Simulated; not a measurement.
# The carbon atom (triplet): density functionals in aug-cc-pVTZ

Aim: run the carbon atom (triplet) with a set of functionals in one basis and compare levels, spin and time.

Computed with an electronic-structure code, Gaussian basis. Level: aug-cc-pVTZ, all electrons in the functionals, frozen cores in the correlation of double hybrids and RPA.

The runs, in order: SPW92, PBE, BLYP, revPBE, r2SCAN, B97M-V, PBE0, B3LYP, r2SCANh, r2SCAN0, BHLYP, CAM-B3LYP, wB97X-V, wB97M-V, HSE06, B2PLYP, PBE-QIDH, RPA-PBE.

## Step 1: The atom

A free atom, in its lowest state of this spin that the program finds.

1 atom, charge 0, spin multiplicity 3.

No dispersion term is added; B97M-V, wB97X-V, wB97M-V hold VV10 nonlocal correlation. B3LYP takes the VWN-RPA correlation. HSE06 is the plane-wave form.

## Step 2: SPW92 (unrestricted)

in.yaml

```yaml
crystal:
  periodic: [false, false, false]
  atoms:
    - {symbol: C, position_ang: [0.000000, 0.000000, 0.000000]}
basis:
  gaussian: {orbitals: aug-cc-pVTZ}
magnetization: {spin_polarized: true, initial_magnetization: 2}
hamiltonian: {xc: {name: SPW92}}
```

Command:

```console
> dft run in.yaml --threads 1 --pin off --events-out ev --progress --plain --max-ram 2393MiB
```

Output:

```text
Functional definition: SPW92
  name "SPW92"
  cite "Dirac, Proc. Camb. Phil. Soc. 26, 376 (1930) doi:10.1017/S0305004100016108"
  cite "Slater, Phys. Rev. 81, 385 (1951) doi:10.1103/PhysRev.81.385"
  cite "Perdew & Wang, Phys. Rev. B 45, 13244 (1992) doi:10.1103/PhysRevB.45.13244"
  exchange = slater_x
  correlation = pw_c
197 factors; their error is unknown
mean field evaluation 1: about -1019.2175 eV, gradient 6.8e0 eV
mean field evaluation 2: about -1019.2554 eV, gradient 6.6e0 eV
mean field evaluation 4: about -1019.5002 eV, gradient 8.3e-1 eV
mean field evaluation 8: about -1019.4983 eV, gradient 9.5e-4 eV
mean field evaluation 16: about -1019.4983 eV, gradient 1.7e-5 eV
mean field -1019.49825717 eV, -37.4658699101 hartree, gradient 4.3e-5 eV, S^2 2.002572; 1 other end points of the search recorded, 0 dependent functions left out
reference -1019.49829982 eV, -37.4658714775 hartree; 4, 2 occupied and 42, 44 virtual orbitals, 197 factors
Total energy: -1019.49829982 eV, -37.4658714775 hartree
```

Run time: 0.18 s. Hardware: 1 thread of Arm Neoverse V2, shared host.

From the report: ⟨S²⟩ of the determinant 2.003 (pure triplet: 2.00).

## Step 3: PBE (unrestricted)

Changes to in.yaml since step 2:

```diff
@@ -7,2 +7,3 @@
 magnetization: {spin_polarized: true, initial_magnetization: 2}
-hamiltonian: {xc: {name: SPW92}}
+hamiltonian: {xc: {name: PBE}}
+output: {orbitals: {seedname: orbitals}}
```

The command is unchanged.

Output:

```text
Functional definition: PBE
  name "PBE"
  cite "Perdew, Burke & Ernzerhof, Phys. Rev. Lett. 77, 3865 (1996) doi:10.1103/PhysRevLett.77.3865"
  parent pbe
  parameter kappa = 0.804
  parameter beta = 0.06672455060314922
  exchange = pbe_x(kappa = kappa, mu = beta*pi^2/3)
  correlation = pbe_c(beta = beta)
197 factors; their error is unknown
mean field evaluation 1: about -1028.1631 eV, gradient 7.0e0 eV
mean field evaluation 2: about -1028.2979 eV, gradient 5.3e0 eV
mean field evaluation 4: about -1028.4774 eV, gradient 1.3e-2 eV
mean field evaluation 8: about -1028.4715 eV, gradient 1.0e-4 eV
mean field evaluation 16: about -1028.4715 eV, gradient 2.6e-4 eV
mean field -1028.47148159 eV, -37.7956298253 hartree, gradient 1.4e-5 eV, S^2 2.002888; 1 other end points of the search recorded, 0 dependent functions left out
reference -1028.47153736 eV, -37.7956318750 hartree; 4, 2 occupied and 42, 44 virtual orbitals, 197 factors
Total energy: -1028.47153736 eV, -37.7956318750 hartree
```

Run time: 0.36 s. Hardware: 1 thread of Arm Neoverse V2, shared host.

From the report: ⟨S²⟩ of the determinant 2.003 (pure triplet: 2.00).

## Step 4: BLYP (unrestricted)

Changes to in.yaml since step 3:

```diff
@@ -7,3 +7,2 @@
 magnetization: {spin_polarized: true, initial_magnetization: 2}
-hamiltonian: {xc: {name: PBE}}
-output: {orbitals: {seedname: orbitals}}
+hamiltonian: {xc: {name: BLYP}}
```

Same command.

Output:

```text
Functional definition: BLYP
  name "BLYP"
  cite "Becke, Phys. Rev. A 38, 3098 (1988) doi:10.1103/PhysRevA.38.3098"
  cite "Lee, Yang & Parr, Phys. Rev. B 37, 785 (1988) doi:10.1103/PhysRevB.37.785"
  parameter beta = 0.0042
  parameter a = 0.04918
  parameter b = 0.132
  parameter c = 0.2533
  parameter d = 0.349
  exchange = b88_x(beta = beta)
  correlation = lyp_c(a = a, b = b, c = c, d = d)
197 factors; their error is unknown
mean field evaluation 1: about -1029.5057 eV, gradient 7.5e0 eV
mean field evaluation 2: about -1029.6163 eV, gradient 6.1e0 eV
mean field evaluation 4: about -1029.8541 eV, gradient 7.1e-3 eV
mean field evaluation 8: about -1029.8483 eV, gradient 3.2e-5 eV
mean field evaluation 16: about -1029.8483 eV, gradient 1.5e-5 eV
mean field evaluation 32: about -1029.7399 eV, gradient 4.4e0 eV
mean field -1029.84830717 eV, -37.8462272321 hartree, gradient 7.0e-6 eV, S^2 2.003118; 6 other end points of the search recorded, 0 dependent functions left out
reference -1029.84856078 eV, -37.8462365523 hartree; 4, 2 occupied and 42, 44 virtual orbitals, 197 factors
Total energy: -1029.84856078 eV, -37.8462365523 hartree
```

It took 0.78 s on 1 thread of Arm Neoverse V2, shared host.

From the report: ⟨S²⟩ of the determinant 2.003 (pure triplet: 2.00).

## Step 5: revPBE (unrestricted)

Changes to in.yaml since step 4:

```diff
@@ -7,2 +7,2 @@
 magnetization: {spin_polarized: true, initial_magnetization: 2}
-hamiltonian: {xc: {name: BLYP}}
+hamiltonian: {xc: {name: revPBE}}
```

Same command.

Output:

```text
Functional definition: revPBE
  name "revPBE"
  cite "Zhang & Yang, Phys. Rev. Lett. 80, 890 (1998) doi:10.1103/PhysRevLett.80.890"
  cite "Perdew, Burke & Ernzerhof, Phys. Rev. Lett. 77, 3865 (1996) doi:10.1103/PhysRevLett.77.3865"
  parameter kappa = 1.245
  parameter beta = 0.06672455060314922
  exchange = pbe_x(kappa = kappa, mu = beta*pi^2/3)
  correlation = pbe_c(beta = beta)
197 factors; their error is unknown
mean field evaluation 1: about -1029.5241 eV, gradient 6.8e0 eV
mean field evaluation 2: about -1029.6603 eV, gradient 5.0e0 eV
mean field evaluation 4: about -1029.8251 eV, gradient 1.5e-2 eV
mean field evaluation 8: about -1029.8195 eV, gradient 1.0e-4 eV
mean field evaluation 16: about -1029.8195 eV, gradient 3.3e-4 eV
mean field -1029.81949534 eV, -37.8451684172 hartree, gradient 1.3e-5 eV, S^2 2.003199; 2 other end points of the search recorded, 0 dependent functions left out
reference -1029.81956435 eV, -37.8451709532 hartree; 4, 2 occupied and 42, 44 virtual orbitals, 197 factors
Total energy: -1029.81956435 eV, -37.8451709532 hartree
```

Wall time 0.42 s (1 thread of Arm Neoverse V2, shared host).

From the report: ⟨S²⟩ of the determinant 2.003 (pure triplet: 2.00).

## Step 6: r2SCAN (unrestricted)

Changes to in.yaml since step 5:

```diff
@@ -7,2 +7,2 @@
 magnetization: {spin_polarized: true, initial_magnetization: 2}
-hamiltonian: {xc: {name: revPBE}}
+hamiltonian: {xc: {name: r2SCAN}}
```

Same command.

Output:

```text
Functional definition: r2SCAN
  name "r2SCAN"
  cite "Furness, Kaplan, Ning, Perdew & Sun, J. Phys. Chem. Lett. 11, 8208 (2020) doi:10.1021/acs.jpclett.0c02405"
  cite "Furness, Kaplan, Ning, Perdew & Sun, J. Phys. Chem. Lett. 11, 9248 (2020) doi:10.1021/acs.jpclett.0c03077"
  parent r2scan
  parameter k0 = 0.174
  parameter k1 = 0.065
  parameter a1 = 4.9479
  exchange = r2scan_x(k0 = k0, k1 = k1, a1 = a1)
  correlation = r2scan_c
197 factors; their error is unknown
mean field evaluation 1: about -1029.2666 eV, gradient 6.2e0 eV
mean field evaluation 2: about -1029.4328 eV, gradient 2.9e0 eV
mean field evaluation 4: about -1029.4790 eV, gradient 1.9e-2 eV
mean field evaluation 8: about -1029.4728 eV, gradient 6.1e-4 eV
mean field evaluation 16: about -1029.4728 eV, gradient 4.0e-2 eV
mean field -1029.47281946 eV, -37.8324283134 hartree, gradient 8.0e-6 eV, S^2 2.006616; 1 other end points of the search recorded, 0 dependent functions left out
reference -1029.47283928 eV, -37.8324290417 hartree; 4, 2 occupied and 42, 44 virtual orbitals, 197 factors
Total energy: -1029.47283928 eV, -37.8324290417 hartree
```

It took 0.87 s on 1 thread of Arm Neoverse V2, shared host.

From the report: ⟨S²⟩ of the determinant 2.007 (pure triplet: 2.00).

## Step 7: B97M-V (unrestricted)

Changes to in.yaml since step 6:

```diff
@@ -7,2 +7,2 @@
 magnetization: {spin_polarized: true, initial_magnetization: 2}
-hamiltonian: {xc: {name: r2SCAN}}
+hamiltonian: {xc: {name: B97M-V}}
```

Same command.

Output:

```text
Functional definition: B97M-V
  name "B97M-V"
  cite "Mardirossian & Head-Gordon, J. Chem. Phys. 142, 074111 (2015) doi:10.1063/1.4907719"
  cite "Becke, J. Chem. Phys. 107, 8554 (1997) doi:10.1063/1.475007"
  cite "Vydrov & Van Voorhis, J. Chem. Phys. 133, 244103 (2010) doi:10.1063/1.3521275"
  # Of w^i u^j: cxij and so on, Table III.
  parameter cx00 = 1.000
  parameter cx01 = 1.308
  parameter cx02 = 1.901
  parameter cx10 = 0.416
  parameter cx11 = 3.070
  parameter css00 = 1.000
  parameter css02 = -1.855
  parameter css10 = -5.668
  parameter css32 = -20.497
  parameter css42 = -20.364
  parameter cos00 = 1.000
  parameter cos01 = 1.573
  parameter cos03 = -6.298
  parameter cos10 = 2.535
  parameter cos32 = -6.427
  parameter b = 6.0
  parameter c = 0.01
  gx(w, u) = cx00 + cx01*u + cx02*u^2 + (cx10 + cx11*u)*w
  gss(w, u) = css00 + css02*u^2 + css10*w + (css32*w^3 + css42*w^4)*u^2
  gos(w, u) = cos00 + cos01*u + cos03*u^3 + cos10*w + cos32*w^3*u^2
  exchange = spin_sum(e_x_unif_s*gx(b97_w, b97_u_x))
  correlation = spin_sum(e_c_pw_mod_same_spin*gss(b97_w, b97_u_same))
      + integral(e_c_pw_mod_opposite_spin*gos(b97_w_opposite, b97_u_opposite)) + vv10(b, c)
197 factors; their error is unknown
mean field evaluation 1: about -1029.9751 eV, gradient 6.5e0 eV
mean field evaluation 2: about -1030.1194 eV, gradient 3.1e0 eV
mean field evaluation 4: about -1030.1845 eV, gradient 3.1e-2 eV
mean field evaluation 8: about -1030.1778 eV, gradient 4.5e-4 eV
mean field evaluation 16: about -1030.1778 eV, gradient 9.8e-6 eV
mean field -1030.17779401 eV, -37.8583356504 hartree, gradient 3.5e-5 eV, S^2 2.005153; 1 other end points of the search recorded, 0 dependent functions left out
reference -1030.17787384 eV, -37.8583385838 hartree; 4, 2 occupied and 42, 44 virtual orbitals, 197 factors
Total energy: -1030.17787384 eV, -37.8583385838 hartree
```

Run time: 1.1 s. Hardware: 1 thread of Arm Neoverse V2, shared host.

From the report: ⟨S²⟩ of the determinant 2.005 (pure triplet: 2.00).

## Step 8: PBE0 (unrestricted)

Changes to in.yaml since step 7:

```diff
@@ -7,2 +7,3 @@
 magnetization: {spin_polarized: true, initial_magnetization: 2}
-hamiltonian: {xc: {name: B97M-V}}
+hamiltonian: {xc: {name: PBE0}}
+output: {orbitals: {seedname: orbitals}}
```

The command is unchanged.

Output:

```text
Functional definition: PBE0
  name "PBE0"
  cite "Adamo & Barone, J. Chem. Phys. 110, 6158 (1999) doi:10.1063/1.478522"
  cite "Perdew, Burke & Ernzerhof, Phys. Rev. Lett. 77, 3865 (1996) doi:10.1103/PhysRevLett.77.3865"
  parent pbe
  parameter a = 0.25
  parameter kappa = 0.804
  parameter beta = 0.06672455060314922
  exchange = (1 - a)*pbe_x(kappa = kappa, mu = beta*pi^2/3) + a*exact_x
  correlation = pbe_c(beta = beta)
197 factors; their error is unknown
mean field evaluation 1: about -1028.5875 eV, gradient 5.0e0 eV
mean field evaluation 2: about -1028.7070 eV, gradient 1.8e0 eV
mean field evaluation 4: about -1028.7267 eV, gradient 1.4e-2 eV
mean field evaluation 8: about -1028.7228 eV, gradient 1.2e-4 eV
mean field -1028.72279921 eV, -37.8048655778 hartree, gradient 1.4e-5 eV, S^2 2.003797; 0 other end points of the search recorded, 0 dependent functions left out
reference -1028.72283953 eV, -37.8048670592 hartree; 4, 2 occupied and 42, 44 virtual orbitals, 197 factors
Total energy: -1028.72283953 eV, -37.8048670592 hartree
```

It took 0.24 s on 1 thread of Arm Neoverse V2, shared host.

From the report: ⟨S²⟩ of the determinant 2.004 (pure triplet: 2.00).

## Step 9: B3LYP (unrestricted)

Changes to in.yaml since step 8:

```diff
@@ -7,3 +7,2 @@
 magnetization: {spin_polarized: true, initial_magnetization: 2}
-hamiltonian: {xc: {name: PBE0}}
-output: {orbitals: {seedname: orbitals}}
+hamiltonian: {xc: {name: B3LYP}}
```

Same command.

Output:

```text
Functional definition: B3LYP
  name "B3LYP"
  cite "Stephens, Devlin, Chabalowski & Frisch, J. Phys. Chem. 98, 11623 (1994) doi:10.1021/j100096a001"
  cite "Becke, Phys. Rev. A 38, 3098 (1988) doi:10.1103/PhysRevA.38.3098"
  cite "Lee, Yang & Parr, Phys. Rev. B 37, 785 (1988) doi:10.1103/PhysRevB.37.785"
  cite "Vosko, Wilk & Nusair, Can. J. Phys. 58, 1200 (1980) doi:10.1139/p80-159"
  parameter a0 = 0.2
  parameter ax = 0.72
  parameter ac = 0.81
  exchange = (1 - a0 - ax)*slater_x + ax*b88_x + a0*exact_x
  correlation = (1 - ac)*vwn_rpa_c + ac*lyp_c
197 factors; their error is unknown
mean field evaluation 1: about -1030.0280 eV, gradient 5.6e0 eV
mean field evaluation 2: about -1030.1590 eV, gradient 2.7e0 eV
mean field evaluation 4: about -1030.2014 eV, gradient 1.1e-2 eV
mean field evaluation 8: about -1030.1973 eV, gradient 4.6e-5 eV
mean field -1030.19732448 eV, -37.8590533817 hartree, gradient 4.6e-5 eV, S^2 2.003726; 0 other end points of the search recorded, 0 dependent functions left out
reference -1030.19751663 eV, -37.8590604433 hartree; 4, 2 occupied and 42, 44 virtual orbitals, 197 factors
Total energy: -1030.19751663 eV, -37.8590604433 hartree
```

It took 0.27 s on 1 thread of Arm Neoverse V2, shared host.

From the report: ⟨S²⟩ of the determinant 2.004 (pure triplet: 2.00).

## Step 10: r2SCANh (unrestricted)

Changes to in.yaml since step 9:

```diff
@@ -7,2 +7,2 @@
 magnetization: {spin_polarized: true, initial_magnetization: 2}
-hamiltonian: {xc: {name: B3LYP}}
+hamiltonian: {xc: {name: r2SCANh}}
```

Same command.

Output:

```text
Functional definition: r2SCANh
  name "r2SCANh"
  cite "Bursch, Neugebauer, Ehlert & Grimme, J. Chem. Phys. 156, 134105 (2022) doi:10.1063/5.0086040"
  cite "Furness, Kaplan, Ning, Perdew & Sun, J. Phys. Chem. Lett. 11, 8208 (2020) doi:10.1021/acs.jpclett.0c02405"
  cite "Furness, Kaplan, Ning, Perdew & Sun, J. Phys. Chem. Lett. 11, 9248 (2020) doi:10.1021/acs.jpclett.0c03077"
  parent r2scan
  parameter a = 0.1
  parameter k0 = 0.174
  parameter k1 = 0.065
  parameter a1 = 4.9479
  exchange = (1 - a)*r2scan_x(k0 = k0, k1 = k1, a1 = a1) + a*exact_x
  correlation = r2scan_c
197 factors; their error is unknown
mean field evaluation 1: about -1029.3173 eV, gradient 5.8e0 eV
mean field evaluation 2: about -1029.4654 eV, gradient 2.1e0 eV
mean field evaluation 4: about -1029.4897 eV, gradient 2.1e-2 eV
mean field evaluation 8: about -1029.4842 eV, gradient 7.7e-4 eV
mean field -1029.48422782 eV, -37.8328475630 hartree, gradient 9.2e-6 eV, S^2 2.006754; 0 other end points of the search recorded, 0 dependent functions left out
reference -1029.48424503 eV, -37.8328481954 hartree; 4, 2 occupied and 42, 44 virtual orbitals, 197 factors
Total energy: -1029.48424503 eV, -37.8328481954 hartree
```

Wall time 0.63 s (1 thread of Arm Neoverse V2, shared host).

From the report: ⟨S²⟩ of the determinant 2.007 (pure triplet: 2.00).

## Step 11: r2SCAN0 (unrestricted)

Changes to in.yaml since step 10:

```diff
@@ -7,2 +7,2 @@
 magnetization: {spin_polarized: true, initial_magnetization: 2}
-hamiltonian: {xc: {name: r2SCANh}}
+hamiltonian: {xc: {name: r2SCAN0}}
```

Same command.

Output:

```text
Functional definition: r2SCAN0
  name "r2SCAN0"
  cite "Bursch, Neugebauer, Ehlert & Grimme, J. Chem. Phys. 156, 134105 (2022) doi:10.1063/5.0086040"
  cite "Furness, Kaplan, Ning, Perdew & Sun, J. Phys. Chem. Lett. 11, 8208 (2020) doi:10.1021/acs.jpclett.0c02405"
  cite "Furness, Kaplan, Ning, Perdew & Sun, J. Phys. Chem. Lett. 11, 9248 (2020) doi:10.1021/acs.jpclett.0c03077"
  parent r2scan
  parameter a = 0.25
  parameter k0 = 0.174
  parameter k1 = 0.065
  parameter a1 = 4.9479
  exchange = (1 - a)*r2scan_x(k0 = k0, k1 = k1, a1 = a1) + a*exact_x
  correlation = r2scan_c
197 factors; their error is unknown
mean field evaluation 1: about -1029.3674 eV, gradient 5.2e0 eV
mean field evaluation 2: about -1029.4968 eV, gradient 1.3e0 eV
mean field evaluation 4: about -1029.5071 eV, gradient 2.4e-2 eV
mean field evaluation 8: about -1029.5028 eV, gradient 1.2e-3 eV
mean field -1029.50282128 eV, -37.8335308600 hartree, gradient 1.1e-5 eV, S^2 2.006965; 0 other end points of the search recorded, 0 dependent functions left out
reference -1029.50283489 eV, -37.8335313601 hartree; 4, 2 occupied and 42, 44 virtual orbitals, 197 factors
Total energy: -1029.50283489 eV, -37.8335313601 hartree
```

It took 0.6 s on 1 thread of Arm Neoverse V2, shared host.

From the report: ⟨S²⟩ of the determinant 2.007 (pure triplet: 2.00).

## Step 12: BHLYP (unrestricted)

Changes to in.yaml since step 11:

```diff
@@ -7,2 +7,2 @@
 magnetization: {spin_polarized: true, initial_magnetization: 2}
-hamiltonian: {xc: {name: r2SCAN0}}
+hamiltonian: {xc: {name: BHLYP}}
```

Same command.

Output:

```text
Functional definition: BHLYP
  name "BHLYP"
  cite "Becke, J. Chem. Phys. 98, 1372 (1993) doi:10.1063/1.464304"
  cite "Becke, Phys. Rev. A 38, 3098 (1988) doi:10.1103/PhysRevA.38.3098"
  cite "Lee, Yang & Parr, Phys. Rev. B 37, 785 (1988) doi:10.1103/PhysRevB.37.785"
  parameter a = 0.5
  exchange = (1 - a)*b88_x + a*exact_x
  correlation = lyp_c
226 factors; their error is unknown
mean field evaluation 1: about -1029.7577 eV, gradient 4.5e0 eV
mean field evaluation 2: about -1029.8680 eV, gradient 8.7e-1 eV
mean field evaluation 4: about -1029.8743 eV, gradient 1.5e-2 eV
mean field evaluation 8: about -1029.8727 eV, gradient 5.4e-4 eV
mean field -1029.87267217 eV, -37.8471226296 hartree, gradient 3.3e-5 eV, S^2 2.005005; 0 other end points of the search recorded, 0 dependent functions left out
reference -1029.87279504 eV, -37.8471271448 hartree; 4, 2 occupied and 42, 44 virtual orbitals, 226 factors
Total energy: -1029.87279504 eV, -37.8471271448 hartree
```

It took 0.27 s on 1 thread of Arm Neoverse V2, shared host.

From the report: ⟨S²⟩ of the determinant 2.005 (pure triplet: 2.00).

## Step 13: CAM-B3LYP (unrestricted)

Changes to in.yaml since step 12:

```diff
@@ -7,2 +7,2 @@
 magnetization: {spin_polarized: true, initial_magnetization: 2}
-hamiltonian: {xc: {name: BHLYP}}
+hamiltonian: {xc: {name: CAM-B3LYP}}
```

The command is unchanged.

Output:

```text
Functional definition: CAM-B3LYP
  name "CAM-B3LYP"
  cite "Yanai, Tew & Handy, Chem. Phys. Lett. 393, 51 (2004) doi:10.1016/j.cplett.2004.06.011"
  cite "Iikura, Tsuneda, Yanai & Hirao, J. Chem. Phys. 115, 3540 (2001) doi:10.1063/1.1383587"
  cite "Becke, Phys. Rev. A 38, 3098 (1988) doi:10.1103/PhysRevA.38.3098"
  cite "Lee, Yang & Parr, Phys. Rev. B 37, 785 (1988) doi:10.1103/PhysRevB.37.785"
  cite "Vosko, Wilk & Nusair, Can. J. Phys. 58, 1200 (1980) doi:10.1139/p80-159"
  parameter alpha = 0.19
  parameter beta = 0.46
  parameter omega = 0.33/bohr
  parameter ac = 0.81
  # Exact exchange under (alpha + beta erf(omega r))/r, Becke's under what is left of 1/r.
  exchange = (1 - alpha - beta)*b88_x + beta*b88_x_sr(omega) + alpha*exact_x + beta*exact_x_lr(omega)
  correlation = (1 - ac)*vwn5_c + ac*lyp_c
197 factors; their error is unknown
75 factors; integrals over basis functions are off by at most 1.5e-4 eV
mean field evaluation 1: about -1029.4790 eV, gradient 4.5e0 eV
mean field evaluation 2: about -1029.5808 eV, gradient 1.2e0 eV
mean field evaluation 4: about -1029.5896 eV, gradient 1.8e-2 eV
mean field evaluation 8: about -1029.5857 eV, gradient 4.8e-4 eV
mean field -1029.58568015 eV, -37.8365758674 hartree, gradient 3.0e-6 eV, S^2 2.003601; 0 other end points of the search recorded, 0 dependent functions left out
reference -1029.58577109 eV, -37.8365792093 hartree; 4, 2 occupied and 42, 44 virtual orbitals, 197 factors
Total energy: -1029.58577109 eV, -37.8365792093 hartree
```

Run time: 0.33 s. Hardware: 1 thread of Arm Neoverse V2, shared host.

From the report: ⟨S²⟩ of the determinant 2.004 (pure triplet: 2.00).

## Step 14: wB97X-V (unrestricted)

Changes to in.yaml since step 13:

```diff
@@ -7,2 +7,2 @@
 magnetization: {spin_polarized: true, initial_magnetization: 2}
-hamiltonian: {xc: {name: CAM-B3LYP}}
+hamiltonian: {xc: {name: wB97X-V}}
```

Launched as before.

Output:

```text
Functional definition: wB97X-V
  name "wB97X-V"
  cite "Mardirossian & Head-Gordon, Phys. Chem. Chem. Phys. 16, 9904 (2014) doi:10.1039/C3CP54374A"
  cite "Becke, J. Chem. Phys. 107, 8554 (1997) doi:10.1063/1.475007"
  cite "Vydrov & Van Voorhis, J. Chem. Phys. 133, 244103 (2010) doi:10.1063/1.3521275"
  parameter omega = 0.3/bohr
  parameter cx = 0.167
  parameter cx1 = 0.603
  parameter cx2 = 1.194
  parameter css0 = 0.556
  parameter css1 = -0.257
  parameter cos0 = 1.219
  parameter cos1 = -1.850
  parameter b = 6.0
  parameter c = 0.01
  exchange = spin_sum(e_x_unif_sr(omega)*poly(b97_u_x, 1 - cx, cx1, cx2)) + cx*exact_x_sr(omega) + exact_x_lr(omega)
  correlation = spin_sum(e_c_pw_same_spin*poly(b97_u_same, css0, css1))
      + integral(e_c_pw_opposite_spin*poly(b97_u_opposite, cos0, cos1)) + vv10(b, c)
197 factors; their error is unknown
66 factors; integrals over basis functions are off by at most 1.4e-4 eV
mean field evaluation 1: about -1029.7529 eV, gradient 3.8e0 eV
mean field evaluation 2: about -1029.8379 eV, gradient 8.1e-1 eV
mean field evaluation 4: about -1029.8452 eV, gradient 2.2e-1 eV
mean field evaluation 8: about -1029.8414 eV, gradient 1.1e-3 eV
mean field -1029.84137081 eV, -37.8459723257 hartree, gradient 8.4e-5 eV, S^2 2.003425; 0 other end points of the search recorded, 0 dependent functions left out
reference -1029.84137353 eV, -37.8459724258 hartree; 4, 2 occupied and 42, 44 virtual orbitals, 197 factors
Total energy: -1029.84137353 eV, -37.8459724258 hartree
```

Run time: 0.66 s. Hardware: 1 thread of Arm Neoverse V2, shared host.

From the report: ⟨S²⟩ of the determinant 2.003 (pure triplet: 2.00).

(Part 1 of 2 ends here.)
